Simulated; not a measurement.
Fluorite CdF2

Computed with PBEsol (PAW).

Run with plane-wave cutoff 520 eV, 8×8×8 k mesh, perturbation theory, force constants from a 4×4×4 q mesh, scalar-relativistic PAW data made under PBE.

Cell: relaxed at this level.

```
Quantity                           Value
---------------------------------  -----
electronic dielectric constant ε∞   2.91
static dielectric constant          8.76
```

Measured, for comparison: high-frequency dielectric constant 2.4, static dielectric constant 8.1 (300 K, not corrected to a static lattice; as tabulated in Rakita et al. (2019), arXiv:1907.03971). Computed (rounded) less measured: high-frequency dielectric constant +21 %, static dielectric constant +8 %.

It cost roughly 8 core-minutes of CPU time.

The program is an electronic-structure code.
